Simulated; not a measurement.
# CHBSi+ (doublet): correlated methods under varied settings

What do other methods and options give for CHBSi+ (doublet) at this geometry, and how long do they take?

The runs use an electronic-structure code, Gaussian basis; the settings change from run to run.

20 further runs of the same task are left out: 9 that didn't finish, 11 set aside as unsound or not needed.

## Step 1: The geometry

The geometry is a PBE0/def2-TZVP stationary point (not a proven minimum) of the parent state, kept for this charge and spin.

4 atoms, charge 1, spin multiplicity 2.

Atoms are counted from 1 here; the program's logs count them from 0.

Bond lengths: B1–C2 1.470 Å, B1–Si3 2.018 Å, C2–Si3 1.745 Å, C2–H4 1.084 Å. Angles: C2–B1–Si3 57.5°, B1–C2–Si3 77.2°, B1–C2–H4 130.2°, Si3–C2–H4 152.6°, B1–Si3–C2 45.3°.

## Step 2: BCCD/cc-pVDZ

File in.yaml:

```yaml
crystal:
  periodic: [false, false, false]
  atoms:
    - {symbol: B, position_ang: [0.000000, -0.905839, 0.967609]}
    - {symbol: C, position_ang: [0.000000, 0.561227, 0.868427]}
    - {symbol: Si, position_ang: [0.000000, 0.061485, -0.802988]}
    - {symbol: H, position_ang: [0.000000, 1.315005, 1.647998]}
basis:
  gaussian: {orbitals: cc-pVDZ}
total_charge: 1
magnetization: {spin_polarized: true, initial_magnetization: 1}
hamiltonian: {xc: {name: B3LYP}}
correlation: {method: bccd, electrons: outside_noble_gas}
scf: {lower_state_search: light}
```

Run with:

```console
$ dft run in.yaml --threads 1 --pin off --events-out ev --progress --plain --max-ram 2393MiB
```

What it wrote:

```text
Functional definition: B3LYP
  name "B3LYP"
  cite "Stephens, Devlin, Chabalowski & Frisch, J. Phys. Chem. 98, 11623 (1994) doi:10.1021/j100096a001"
  cite "Becke, Phys. Rev. A 38, 3098 (1988) doi:10.1103/PhysRevA.38.3098"
  cite "Lee, Yang & Parr, Phys. Rev. B 37, 785 (1988) doi:10.1103/PhysRevB.37.785"
  cite "Vosko, Wilk & Nusair, Can. J. Phys. 58, 1200 (1980) doi:10.1139/p80-159"
  parameter a0 = 0.2
  parameter ax = 0.72
  parameter ac = 0.81
  exchange = (1 - a0 - ax)*slater_x + ax*b88_x + a0*exact_x
  correlation = (1 - ac)*vwn_rpa_c + ac*lyp_c
494 factors; integrals over basis functions are off by at most 9.4e-4 eV
mean field evaluation 1: about -9574.9879 eV, gradient 5.9e1 eV
mean field evaluation 2: about -9575.1198 eV, gradient 5.9e1 eV
mean field evaluation 4: about -9590.8782 eV, gradient 1.9e1 eV
mean field evaluation 8: about -9594.4026 eV, gradient 5.5e-1 eV
mean field evaluation 16: about -9594.4331 eV, gradient 1.8e-2 eV
mean field evaluation 32: about -9594.2915 eV, gradient 1.7e0 eV
mean field evaluation 64: about -9580.2009 eV, gradient 9.2e0 eV
mean field -9594.43311660 eV, -352.5889136946 hartree, gradient 6.3e-6 eV, S^2 0.793051; 2 other end points of the search recorded, 0 dependent functions left out
7 core orbitals not correlated: weight in the atoms' cores, before any rotation towards them, 1.000 or more for the frozen orbitals, at most 0.000 for the correlated occupied ones
reference -9567.60057831 eV, -351.6028361004 hartree; 6, 5 occupied and 38, 39 virtual orbitals, 494 factors
second order -7.41014658 eV of doubles, -0.30188197 eV of singles
cycle   1  -7.59972652 eV  change    1.1e-1 eV  update   1.0e-1
cycle   2  -7.87406983 eV  change   -2.7e-1 eV  update   4.1e-2
cycle   3  -7.97739934 eV  change   -1.0e-1 eV  update   2.1e-2
cycle   4  -7.99385478 eV  change   -1.6e-2 eV  update   9.8e-3
cycle   5  -7.99810697 eV  change   -4.3e-3 eV  update   6.4e-3
cycle   6  -7.99884332 eV  change   -7.4e-4 eV  update   4.3e-3
cycle   7  -7.99961871 eV  change   -7.8e-4 eV  update   2.8e-3
cycle   8  -8.00003482 eV  change   -4.2e-4 eV  update   1.8e-3
cycle   9  -7.99997414 eV  change    6.1e-5 eV  update   1.2e-3
cycle  10  -7.99944491 eV  change    5.3e-4 eV  update   7.8e-4
cycle  11  -7.99972745 eV  change   -2.8e-4 eV  update   5.8e-4
cycle  12  -7.99926607 eV  change    4.6e-4 eV  update   4.2e-4
cycle  13  -7.99938945 eV  change   -1.2e-4 eV  update   2.7e-4
cycle  14  -7.99938561 eV  change    3.8e-6 eV  update   1.7e-4
cycle  15  -7.99927058 eV  change    1.2e-4 eV  update   8.6e-5
cycle  16  -7.99926862 eV  change    2.0e-6 eV  update   4.3e-5
cycle  17  -7.99922770 eV  change    4.1e-5 eV  update   2.2e-5
cycle  18  -7.99922233 eV  change    5.4e-6 eV  update   1.1e-5
WARN: the results are in doubt because among natural orbitals full CI differs from the method by -0.095 eV
Total energy: -9575.59980064 eV, -351.8968020990 hartree
In doubt: among natural orbitals full CI differs from the method by -0.095 eV
```

Run time: 3.5 s. Hardware: 1 thread of Arm Neoverse V2, shared host.

From the report: ⟨S²⟩ of the determinant 0.793 (pure doublet: 0.75); correlation -7.9992 eV; largest double amplitude 0.09. Mind the lines of doubt at the end of the log.

## Step 3: MRCISD+Q(relaxed)(1,5)/STO-3G

File in.yaml:

```yaml
crystal:
  periodic: [false, false, false]
  atoms:
    - {symbol: B, position_ang: [0.000000, -0.905839, 0.967609]}
    - {symbol: C, position_ang: [0.000000, 0.561227, 0.868427]}
    - {symbol: Si, position_ang: [0.000000, 0.061485, -0.802988]}
    - {symbol: H, position_ang: [0.000000, 1.315005, 1.647998]}
basis:
  gaussian: {orbitals: STO-3G}
total_charge: 1
magnetization: {spin_polarized: false, initial_magnetization: 1}
correlation: {method: fic_mrcisd_q_relaxed, electrons: valence, active_space: {window: {electrons: 1, orbitals: 5}}}
scf: {lower_state_search: light}
```

Launched as before.

What it wrote:

```text
Functional definition: HF
  name "HF"
  cite "Fock, Z. Phys. 61, 126 (1930) doi:10.1007/BF01340294"
  parent pbe
  exchange = exact_x
  correlation = 0
239 factors; integrals over basis functions are off by at most 1.2e-4 eV
mean field evaluation 1: about -9453.5590 eV, gradient 2.8e1 eV
mean field evaluation 2: about -9453.5882 eV, gradient 2.8e1 eV
mean field evaluation 4: about -9457.0065 eV, gradient 3.4e0 eV
mean field evaluation 8: about -9457.4091 eV, gradient 5.3e-1 eV
mean field evaluation 16: about -9457.4196 eV, gradient 2.7e-6 eV
mean field evaluation 32: about -9456.0197 eV, gradient 4.1e-2 eV
mean field evaluation 64: about -9456.8017 eV, gradient 7.5e0 eV
mean field -9457.41963993 eV, -347.5537612982 hartree, gradient 2.7e-6 eV, S^2 0.750000; 6 other end points of the search recorded, 0 dependent functions left out
reference -9457.41963993 eV, -347.5537612982 hartree; 13, 12 occupied and 7, 8 virtual orbitals, 239 factors
state -9457.41963993 eV, -347.5537612982 hartree
contracted CI cycle   1: correlation 0.00000000 eV, 0.0000000000 hartree, residual 1.35e1 eV
contracted CI cycle   2: correlation -3.82808438 eV, -0.1406795061 hartree, residual 3.29e0 eV
contracted CI cycle   3: correlation -4.15404619 eV, -0.1526583818 hartree, residual 1.25e0 eV
contracted CI cycle   4: correlation -4.20345505 eV, -0.1544741239 hartree, residual 5.85e-1 eV
contracted CI cycle   5: correlation -4.21504236 eV, -0.1548999498 hartree, residual 2.55e-1 eV
contracted CI cycle   6: correlation -4.21762783 eV, -0.1549949638 hartree, residual 1.23e-1 eV
contracted CI cycle   7: correlation -4.21817177 eV, -0.1550149532 hartree, residual 5.16e-2 eV
contracted CI cycle   8: correlation -4.21826623 eV, -0.1550184249 hartree, residual 2.22e-2 eV
contracted CI cycle   9: correlation -4.21828209 eV, -0.1550190074 hartree, residual 8.81e-3 eV
contracted CI cycle  10: correlation -4.21828432 eV, -0.1550190895 hartree, residual 3.55e-3 eV
contracted CI cycle  11: correlation -4.21828472 eV, -0.1550191043 hartree, residual 1.54e-3 eV
contracted CI cycle  12: correlation -4.21828480 eV, -0.1550191071 hartree, residual 7.20e-4 eV
contracted CI cycle  13: correlation -4.21828482 eV, -0.1550191078 hartree, residual 3.00e-4 eV
state -9457.41963993 eV, -347.5537612982 hartree; corrected -9462.22087314 eV, -347.7302033642 hartree
WARN: 4 active orbitals are nearly empty or full. The corrections depend on them more than the energy does, and are more stable in an active space without them
Total energy: -9462.22087314 eV, -347.7302033642 hartree
```

It took 0.81 s on 1 thread of Arm Neoverse V2, shared host.

From the report: 3 determinants; active occupations 1.00, 0.00, 0.00, 0.00, 0.00. 

## Step 4: HF/6-31G*

File in.yaml:

```yaml
crystal:
  periodic: [false, false, false]
  atoms:
    - {symbol: B, position_ang: [0.000000, -0.905839, 0.967609]}
    - {symbol: C, position_ang: [0.000000, 0.561227, 0.868427]}
    - {symbol: Si, position_ang: [0.000000, 0.061485, -0.802988]}
    - {symbol: H, position_ang: [0.000000, 1.315005, 1.647998]}
basis:
  gaussian: {orbitals: "6-31G*"}
total_charge: 1
magnetization: {spin_polarized: false, initial_magnetization: 1}
hamiltonian: {xc: hf}
scf: {lower_state_search: off}
output: {orbitals: {seedname: orbitals}}
```

The command is unchanged.

What it wrote:

```text
Functional definition: HF
  name "HF"
  cite "Fock, Z. Phys. 61, 126 (1930) doi:10.1007/BF01340294"
  parent pbe
  exchange = exact_x
  correlation = 0
these checks for a lower state are left out or cut short: stability, starts, cluster_reference, orbital_swaps, neighbouring_geometries, increment
482 factors; integrals over basis functions are off by at most 1.3e-3 eV
mean field evaluation 1: about -9561.4839 eV, gradient 4.3e1 eV
mean field evaluation 2: about -9561.5347 eV, gradient 4.3e1 eV
mean field evaluation 4: about -9566.9495 eV, gradient 4.0e0 eV
mean field evaluation 8: about -9567.1924 eV, gradient 1.6e0 eV
mean field evaluation 16: about -9567.3656 eV, gradient 1.7e-1 eV
mean field -9567.36777655 eV, -351.5942807933 hartree, gradient 2.0e-6 eV, S^2 0.750000; 0 other end points of the search recorded, 0 dependent functions left out
reference -9567.36777655 eV, -351.5942807933 hartree; 13, 12 occupied and 38, 39 virtual orbitals, 482 factors
Total energy: -9567.36777655 eV, -351.5942807933 hartree
Checks for a lower state left out: stability, starts, cluster_reference, orbital_swaps, neighbouring_geometries, increment
```

It took 0.24 s on 1 thread of Arm Neoverse V2, shared host.

## Step 5: NEVPT2(11,6)/6-31G

in.yaml: that of step 4 with these lines changed.

```diff
@@ -8,7 +8,6 @@
 basis:
-  gaussian: {orbitals: "6-31G*"}
+  gaussian: {orbitals: 6-31G}
 total_charge: 1
 magnetization: {spin_polarized: false, initial_magnetization: 1}
-hamiltonian: {xc: hf}
-scf: {lower_state_search: off}
-output: {orbitals: {seedname: orbitals}}
+correlation: {method: sc_nevpt2, electrons: valence, active_space: {window: {electrons: 11, orbitals: 6}, states: [{multiplicity: 2, weights: [1, 0.5, 0.5, 1]}]}}
+scf: {lower_state_search: full}
```

The command is unchanged.

What it wrote:

```text
Functional definition: HF
  name "HF"
  cite "Fock, Z. Phys. 61, 126 (1930) doi:10.1007/BF01340294"
  parent pbe
  exchange = exact_x
  correlation = 0
734 factors; integrals over basis functions are off by at most 1.4e-7 eV
mean field evaluation 1: about -9559.9070 eV, gradient 4.2e1 eV
mean field evaluation 2: about -9559.9121 eV, gradient 4.2e1 eV
mean field evaluation 4: about -9565.3692 eV, gradient 3.5e0 eV
mean field evaluation 8: about -9565.7131 eV, gradient 6.0e-1 eV
mean field evaluation 16: about -9565.7345 eV, gradient 2.9e-6 eV
mean field evaluation 32: about -9565.1049 eV, gradient 1.0e1 eV
mean field evaluation 64: about -9564.7144 eV, gradient 4.8e0 eV
mean field evaluation 96: about -9564.2760 eV, gradient 2.1e-3 eV
mean field evaluation 128: about -9565.4165 eV, gradient 2.5e0 eV
mean field evaluation 160: about -9565.6447 eV, gradient 2.0e0 eV
mean field evaluation 192: about -9564.2716 eV, gradient 1.2e-1 eV
mean field -9565.73451080 eV, -351.5342593842 hartree, gradient 2.9e-6 eV, S^2 0.750000; 15 other end points of the search recorded, 0 dependent functions left out
reference -9565.73451080 eV, -351.5342593842 hartree; 13, 12 occupied and 20, 21 virtual orbitals, 734 factors
state -9565.29177877 eV, -351.5179892820 hartree
state -9564.05229087 eV, -351.4724389420 hartree
state -9562.71115669 eV, -351.4231531699 hartree
state -9559.38054304 eV, -351.3007553760 hartree
state -9565.29177877 eV, -351.5179892820 hartree; corrected -9569.98970334 eV, -351.6906348259 hartree
state -9564.05229087 eV, -351.4724389420 hartree; corrected -9567.42021001 eV, -351.5962076876 hartree
state -9562.71115669 eV, -351.4231531699 hartree; corrected -9567.37212183 eV, -351.5944404796 hartree
state -9559.38054304 eV, -351.3007553760 hartree; corrected -9564.28958324 eV, -351.4811592757 hartree
Total energy: -9567.22515083 eV, -351.5890393951 hartree
```

Wall time 1.2 s (1 thread of Arm Neoverse V2, shared host).

From the report: 5 determinants; active occupations (of the averaged states) 2.00, 2.00, 1.83, 1.83, 1.67, 1.67.

## Step 6: NEVPT2(3,4)/STO-3G

File in.yaml:

```yaml
crystal:
  periodic: [false, false, false]
  atoms:
    - {symbol: B, position_ang: [0.000000, -0.905839, 0.967609]}
    - {symbol: C, position_ang: [0.000000, 0.561227, 0.868427]}
    - {symbol: Si, position_ang: [0.000000, 0.061485, -0.802988]}
    - {symbol: H, position_ang: [0.000000, 1.315005, 1.647998]}
basis:
  gaussian: {orbitals: STO-3G}
total_charge: 1
magnetization: {spin_polarized: false, initial_magnetization: 1}
correlation: {method: sc_nevpt2, electrons: all, active_space: {window: {electrons: 3, orbitals: 4}, states: [{multiplicity: 2, weights: [1, 0.5, 1]}, {multiplicity: 4, weights: [1]}], root: 1}}
output: {forces: true}
```

The command is unchanged.

What it wrote:

```text
Functional definition: HF
  name "HF"
  cite "Fock, Z. Phys. 61, 126 (1930) doi:10.1007/BF01340294"
  parent pbe
  exchange = exact_x
  correlation = 0
360 factors; integrals over basis functions are off by at most 3.1e-8 eV
mean field evaluation 1: about -9453.5604 eV, gradient 2.8e1 eV
mean field evaluation 2: about -9453.5883 eV, gradient 2.8e1 eV
mean field evaluation 4: about -9457.0068 eV, gradient 3.4e0 eV
mean field evaluation 8: about -9457.4094 eV, gradient 5.3e-1 eV
mean field evaluation 16: about -9457.4198 eV, gradient 3.0e-6 eV
mean field evaluation 32: about -9456.0199 eV, gradient 4.2e-2 eV
mean field evaluation 64: about -9456.8014 eV, gradient 7.5e0 eV
mean field -9457.41976928 eV, -347.5537660518 hartree, gradient 3.0e-6 eV, S^2 0.750000; 6 other end points of the search recorded, 0 dependent functions left out
reference -9457.41976928 eV, -347.5537660518 hartree; 13, 12 occupied and 7, 8 virtual orbitals, 360 factors
state -9458.05778366 eV, -347.5772126477 hartree
state -9456.40367767 eV, -347.5164253736 hartree
state -9456.29085666 eV, -347.5122792781 hartree
state -9458.05778366 eV, -347.5772126477 hartree; corrected -9461.28900785 eV, -347.6959579465 hartree
state -9456.40367767 eV, -347.5164253736 hartree; corrected -9459.22077424 eV, -347.6199517633 hartree
state -9456.29085666 eV, -347.5122792781 hartree; corrected -9458.91640937 eV, -347.6087665605 hartree
state -9456.93451018 eV, -347.5359331087 hartree
state -9456.93451018 eV, -347.5359331087 hartree; corrected -9459.69354125 eV, -347.6373256305 hartree
the calculation of the forces begins
Total energy: -9459.22077424 eV, -347.6199517633 hartree
Atom 0 at     0.000000    -0.905839     0.967609 Å, force     0.000000    -0.761705    -0.300690 eV/Å
Atom 1 at     0.000000     0.561227     0.868427 Å, force     0.000000     0.914285     5.954354 eV/Å
Atom 2 at     0.000000     0.061485    -0.802988 Å, force    -0.000000    -1.494353    -5.814522 eV/Å
Atom 3 at     0.000000     1.315005     1.647998 Å, force    -0.000000     1.341773     0.160858 eV/Å
Dipole moment:     0.000000     0.009466     0.247215 e Å
```

It took 0.54 s on 1 thread of Arm Neoverse V2, shared host.

From the report: 12 determinants; active occupations (of the averaged states) 1.24, 1.12, 0.59, 0.05.

## Step 7: BCCD(T) on UHF/cc-pVDZ

File in.yaml:

```yaml
crystal:
  periodic: [false, false, false]
  atoms:
    - {symbol: B, position_ang: [0.000000, -0.905839, 0.967609]}
    - {symbol: C, position_ang: [0.000000, 0.561227, 0.868427]}
    - {symbol: Si, position_ang: [0.000000, 0.061485, -0.802988]}
    - {symbol: H, position_ang: [0.000000, 1.315005, 1.647998]}
basis:
  gaussian: {orbitals: cc-pVDZ, fitting: {mean_field: def2-universal-jkfit}, point_charges: [{charge: -1.00, position_ang: [2.737, -0.386, -0.168]}]}
total_charge: 1
magnetization: {spin_polarized: true, initial_magnetization: 1}
hamiltonian: {pseudopotentials: {relativity: none}}
correlation: {method: bccd_t, electrons: outside_noble_gas}
```

Launched as before.

What it wrote:

```text
Functional definition: HF
  name "HF"
  cite "Fock, Z. Phys. 61, 126 (1930) doi:10.1007/BF01340294"
  parent pbe
  exchange = exact_x
  correlation = 0
296 factors; integrals over basis functions are off by at most 2.3e-1 eV
mean field evaluation 1: about -9566.1265 eV, gradient 3.4e1 eV
mean field evaluation 2: about -9569.6703 eV, gradient 2.3e1 eV
mean field evaluation 4: about -9572.9670 eV, gradient 1.7e0 eV
mean field evaluation 8: about -9573.2203 eV, gradient 3.3e-1 eV
mean field evaluation 16: about -9572.9670 eV, gradient 1.7e0 eV
mean field evaluation 32: about -9573.1788 eV, gradient 1.6e0 eV
mean field evaluation 64: about -9572.7536 eV, gradient 8.5e-1 eV
mean field evaluation 96: about -9569.4120 eV, gradient 1.4e1 eV
mean field evaluation 128: about -9571.6054 eV, gradient 1.7e0 eV
mean field evaluation 160: about -9572.6689 eV, gradient 4.6e-1 eV
mean field evaluation 192: about -9571.7190 eV, gradient 2.1e0 eV
mean field evaluation 224: about -9572.2705 eV, gradient 1.7e0 eV
mean field evaluation 256: about -9572.5620 eV, gradient 2.9e-1 eV
mean field -9573.23297682 eV, -351.8098229279 hartree, gradient 2.9e-6 eV, S^2 1.045893; 15 other end points of the search recorded, 0 dependent functions left out
determinant -9573.23297682 eV, -351.8098229279 hartree, with singles and doubles -9580.66658516 eV, -352.0830029954 hartree
determinant -9572.74965950 eV, -351.7920613439 hartree, with singles and doubles -9579.58961576 eV, -352.0434251000 hartree
determinant -9572.70644040 eV, -351.7904730714 hartree, with singles and doubles -9579.23577913 eV, -352.0304218439 hartree
determinant -9572.69828383 eV, -351.7901733228 hartree, with singles and doubles -9579.25170234 eV, -352.0310070110 hartree
determinant -9572.67595092 eV, -351.7893526034 hartree, with singles and doubles -9580.54218755 eV, -352.0784314677 hartree
determinant -9572.63229776 eV, -351.7877483796 hartree, with singles and doubles -9579.04933211 eV, -352.0235700423 hartree
determinant -9572.35707479 eV, -351.7776341217 hartree, with singles and doubles -9579.55232987 eV, -352.0420548688 hartree
determinant -9573.23297682 eV, -351.8098229279 hartree, with singles and doubles -9580.69325472 eV, -352.0839830838 hartree
determinant -9572.67595092 eV, -351.7893526034 hartree, with singles and doubles -9580.65026703 eV, -352.0824033154 hartree
7 core orbitals not correlated: weight in the atoms' cores, before any rotation towards them, 1.000 or more for the frozen orbitals, at most 0.000 for the correlated occupied ones
reference -9573.23297682 eV, -351.8098229279 hartree; 6, 5 occupied and 38, 39 virtual orbitals, 296 factors
second order -6.53141514 eV of doubles, -0.00000000 eV of singles
cycle   1  -7.43944260 eV  change    2.1e-2 eV  update   2.8e-2
cycle   2  -7.45067917 eV  change   -1.1e-2 eV  update   1.1e-2
cycle   3  -7.43509496 eV  change    1.6e-2 eV  update   7.8e-3
cycle   4  -7.43334205 eV  change    1.8e-3 eV  update   5.2e-3
cycle   5  -7.43554858 eV  change   -2.2e-3 eV  update   3.3e-3
cycle   6  -7.43621817 eV  change   -6.7e-4 eV  update   2.1e-3
cycle   7  -7.43626071 eV  change   -4.3e-5 eV  update   1.4e-3
cycle   8  -7.43630701 eV  change   -4.6e-5 eV  update   1.0e-3
cycle   9  -7.43599940 eV  change    3.1e-4 eV  update   7.0e-4
cycle  10  -7.43590127 eV  change    9.8e-5 eV  update   5.0e-4
cycle  11  -7.43569107 eV  change    2.1e-4 eV  update   3.9e-4
cycle  12  -7.43543909 eV  change    2.5e-4 eV  update   2.6e-4
cycle  13  -7.43537305 eV  change    6.6e-5 eV  update   1.5e-4
cycle  14  -7.43534459 eV  change    2.8e-5 eV  update   7.0e-5
cycle  15  -7.43536183 eV  change   -1.7e-5 eV  update   4.0e-5
cycle  16  -7.43536538 eV  change   -3.5e-6 eV  update   2.4e-5
cycle  17  -7.43536735 eV  change   -2.0e-6 eV  update   1.6e-5
cycle  18  -7.43536785 eV  change   -5.1e-7 eV  update   1.1e-5
cycle  19  -7.43536499 eV  change    2.9e-6 eV  update   6.2e-6
perturbative correction -0.49543908 eV, -0.0182070503 hartree
Total energy: -9581.16378089 eV, -352.1012746016 hartree
```

It took 8 s on 1 thread of Arm Neoverse V2, shared host.

From the report: ⟨S²⟩ of the determinant 1.046 (pure doublet: 0.75); correlation -7.9308 eV; largest double amplitude 0.09.

## Step 8: CISD/cc-pVDZ

File in.yaml:

```yaml
crystal:
  periodic: [false, false, false]
  atoms:
    - {symbol: B, position_ang: [0.000000, -0.905839, 0.967609]}
    - {symbol: C, position_ang: [0.000000, 0.561227, 0.868427]}
    - {symbol: Si, position_ang: [0.000000, 0.061485, -0.802988]}
    - {symbol: H, position_ang: [0.000000, 1.315005, 1.647998]}
basis:
  gaussian: {orbitals: cc-pVDZ}
total_charge: 1
magnetization: {spin_polarized: false, initial_magnetization: 1}
correlation: {active_space: {ras: {orbitals: [5, 1, 38], electrons: 11, max_holes: 2, max_particles: 2}, fixed_orbitals: true}}
accuracy: high
```

Launched as before.

What it wrote:

```text
Functional definition: HF
  name "HF"
  cite "Fock, Z. Phys. 61, 126 (1930) doi:10.1007/BF01340294"
  parent pbe
  exchange = exact_x
  correlation = 0
1121 factors; integrals over basis functions are off by at most 3.5e-9 eV
mean field evaluation 1: about -9561.3756 eV, gradient 4.5e1 eV
mean field evaluation 2: about -9561.4935 eV, gradient 4.5e1 eV
mean field evaluation 4: about -9567.5088 eV, gradient 4.0e0 eV
mean field evaluation 8: about -9567.7739 eV, gradient 1.5e0 eV
mean field evaluation 16: about -9567.9479 eV, gradient 3.3e-2 eV
mean field evaluation 32: about -9567.9152 eV, gradient 9.8e-1 eV
mean field evaluation 64: about -9566.4877 eV, gradient 9.9e-4 eV
mean field evaluation 96: about -9567.9385 eV, gradient 8.2e-1 eV
mean field evaluation 128: about -9566.4003 eV, gradient 2.6e0 eV
mean field -9567.94795195 eV, -351.6156018463 hartree, gradient 6.1e-8 eV, S^2 0.750000; 10 other end points of the search recorded, 0 dependent functions left out
reference -9567.94795195 eV, -351.6156018463 hartree; 13, 12 occupied and 38, 39 virtual orbitals, 1121 factors
state -9574.83343389 eV, -351.8686386402 hartree
Total energy: -9574.83343389 eV, -351.8686386402 hartree
```

Wall time 3.9 s (1 thread of Arm Neoverse V2, shared host).

From the report: 49,580 determinants.

(Part 1 of 2 ends here.)
